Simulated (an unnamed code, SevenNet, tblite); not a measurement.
Ladder of methods for the volume per atom of black phosphorus

Reference value: 18.97 Å³/atom (measured, temperature not stated, no zero-point or thermal correction; as tabulated in Appalakondaiah et al. (2012), arXiv:1211.3512).

```
level (code)            value (Å³/atom)  difference (%)
----------------------  ---------------  --------------
GFN2-xTB (tblite)                 17.71            -6.6
SevenNet-l3i5                     21.02           +10.8
LDA (unnamed code)                      17.25            -9.1
PBE (unnamed code)                      21.34           +12.5
PBE-D3(BJ) (unnamed code)               17.63            -7.1
PBEsol-D3(BJ) (unnamed code)            15.85           -16.4
r²SCAN (unnamed code)                   20.71            +9.2
r²SCAN+rVV10 (unnamed code)             19.72            +4.0
HSE06-D3(BJ) (unnamed code)             17.51            -7.7
```

The reference's temperature isn't stated, so close values are not ranked against it. Off by more than 3.8 %, or 5.2 % on the side where a correction would as a rule narrow the miss (bounds picked here): PBEsol-D3(BJ) (-16.4 %), PBE (+12.5 %), SevenNet-l3i5 (+10.8 %), r²SCAN (+9.2 %), LDA (-9.1 %), HSE06-D3(BJ) (-7.7 %), PBE-D3(BJ) (-7.1 %), GFN2-xTB (-6.6 %), r²SCAN+rVV10 (+4.0 %).

The measured value isn't corrected to a static lattice, so vibrations enter the comparison. A static lattice is as a rule a little smaller than the measured one.  GFN2-xTB: the method was fitted mainly to molecules. GFN2-xTB: the run uses a supercell at the zone centre in place of a k mesh. LDA: LDA has no dispersion term either, though it tends to give short spacings of layers, chains or molecules. PBE, r²SCAN: for a layered or molecular solid the relaxed cell lies over 5 % above the published volume, where the minimum can be shallow. PBE, r²SCAN: the cell comes from a level without a dispersion term, which matters for the spacing of layers, chains or molecules. Cutoffs and k meshes differ between the levels. The unnamed code's density-functional and Hartree–Fock values are scalar-relativistic unless marked +SOC, with PAW data made under PBE.

Machine-learned potentials (SevenNet-l3i5) are trained on DFT data: a solid inside that data is no test of them.

Differences are worked out from the printed values.

The unnamed code is an electronic-structure program.
